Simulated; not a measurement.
# What sets the C vacancy content of Ta$_{2}$C

The calculation used DFT PBE, scalar-relativistic, plane waves, PAW.

Cutoff 420 eV; k points 6×6×4 on the computed 23-atom cell (Γ-centred); Gaussian smearing, width 0.10 eV; no spin polarisation.

The ordered crystal (P-3m1, 13.96 Å³/atom, no gap on the mesh), relaxed at this level:

```cif
data_structure
_symmetry_space_group_name_H-M 'P-3m1'
_symmetry_Int_Tables_number 164
_cell_length_a 3.1223
_cell_length_b 3.1223
_cell_length_c 4.9610
_cell_angle_alpha 90.000
_cell_angle_beta 90.000
_cell_angle_gamma 120.000
_cell_volume 41.88
loop_
_atom_site_label
_atom_site_type_symbol
_atom_site_symmetry_multiplicity
_atom_site_Wyckoff_symbol
_atom_site_fract_x
_atom_site_fract_y
_atom_site_fract_z
_atom_site_occupancy
Ta1 Ta 2 d 0.33333 0.66667 0.25270 1
C1 C 1 a 0.00000 0.00000 0.00000 1
```

The crystal stands on its own mesh of 18×18×8. The changed cells were relaxed on coarser meshes and computed once more on meshes like the one named, which can leave forces up to 0.25 eV/Å.

The crystal forms from the elements' standard states with -0.617 eV/atom, or -1.85 eV per C. From a supercell of 24 atoms neutral C atoms were removed at random and the cells relaxed:

```tsv
C removed	energy a vacancy, C-rich (eV)	volume / perfect	gap on mesh (eV)
1	3.12	0.991	0.00
2	2.78	0.982	0.00
```

**Question.** Over what range can the formation energy of the neutral C vacancy move?

**Answer.** With k vacancies in the cell, E_v = [E(defect cell) − E(perfect cell)]/k + μ(C). With μ counted from the standard state, the compound is stable against the two elements for -1.85 eV ≤ Δμ ≤ 0, so for the most dilute cell E_v runs from 3.12 eV (C-rich) to 3.12 − 1.85 = 1.27 eV (Ta-rich). At 1000 K the site fraction 1/[1 + exp(E_v/k_BT)] spans 2e-16 to 4e-7. Other phases of the two elements can narrow the range. Vacancies of Ta, antisites and interstitials weren't computed and can be far cheaper. Even the most dilute cell lacks 12.5 % of its C, far from an isolated defect.

With 2 vacancies the cost is 2.78 eV each against 3.12 eV: in these draws vacancies lower each other's cost, a drive to cluster or to part into a phase poorer in C.

Spin-orbit coupling is left out, which matters for the bands of heavy elements.

Cost: 5 runs of about 71 core-minutes in all (earlier runs that led there not counted), on AMD EPYC 7R43 (Zen 3) (shared hosts).